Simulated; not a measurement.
Task: BeTe (zinc blende, space group No. 216) is relaxed with plane-wave PAW HSE06. What lattice parameters of the conventional cell result?

Result: a = 5.631 Å.

Task: Is it a metal or does it have a gap at this level?

Result: A gap of 2.66 eV, indirect.

Measured, for comparison: gap (eV) 2.80 [temperature not stated; as given in arXiv:1807.05623] against 2.66 (2.34 with spin–orbit coupling); a (Å) 5.626 [temperature not stated; as given in Fabio Bernardini, Maria Peressi, Vincenzo Fiorentini, Physical review. B, Condensed matter (2000), arXiv:cond-mat/0007180] against 5.631. The calculation is for a static lattice.

Space group F-43m (zinc blende). Symmetry was held in the HSE06 relaxation. The hybrid was solved on a coarse mesh, the path and, where they were found, the r²SCAN edge points; its band edges are the extreme levels among these. Scalar-relativistic: spin–orbit coupling is off unless named, which matters more the heavier the elements.

Potentials: the earlier of the program's two PAW sets. The files were generated under PBE; for other functionals the program regenerates the frozen cores, and for LDA and PBEsol the local potential too.
